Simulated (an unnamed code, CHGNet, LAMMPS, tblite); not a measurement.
# Elastic constant C44 of diamond-structure Si: levels of theory against measurement

Reference value: 80.2 GPa (measured, low temperature, zero-point motion not removed; as tabulated in Tanner et al. (2021), arXiv:2110.11888).

| level (code) | value (GPa) | cell (Å³/atom) | difference (%) |
|---|---|---|---|
| EDIP Si.edip (LAMMPS) | 72.7 | 20.02 | -9.4 |
| GFN2-xTB (tblite) | 59.6 | 19.57 | -26 |
| CHGNet 0.3.0 | 41.7 | 20.36 | -48 |
| PBE (unnamed code) | 74.2 | 20.46 | -7.5 |
| r²SCAN (unnamed code) | 81.4 | 20.17 | +1.5 |
| PBE0 (unnamed code) | 82.1 | 20.08 | +2.4 |
| Hartree–Fock (unnamed code) | 99.3 | 20.86 | +24 |

Leaving aside EDIP Si.edip (such potentials are often fitted to it): Once the reference is moved by up to 5.0 % (a margin picked here for doubts on the reference and the settings, and for temperature and zero-point motion) and values within 1.7 % count as equal, the nearest can be r²SCAN (+1.5 %), PBE0 (+2.4 %) or PBE (-7.5 %). Farthest off among them: CHGNet 0.3.0 (-48 %).

The reference isn't brought to a static lattice, while the calculations are for one, so the differences are not the levels' errors alone.  GFN2-xTB: the method was fitted mainly to molecules. GFN2-xTB: the run uses a supercell at the zone centre in place of a k mesh. Each level is taken at its own relaxed cell. Cutoffs and k meshes differ between the levels. The unnamed code's density-functional and Hartree–Fock values are scalar-relativistic unless marked +SOC, with PAW data made under PBE.

Empirical potentials (EDIP Si.edip) are fitted to chosen data: where that held the value shown, agreement is built in, and what lay outside the fit can be far off. Machine-learned potentials (CHGNet 0.3.0) are trained on DFT data: agreement for a solid inside that data says little about others, but a large miss such as the one here is a real failure.

Differences are worked out from the printed values.

The unnamed code is an electronic-structure program.
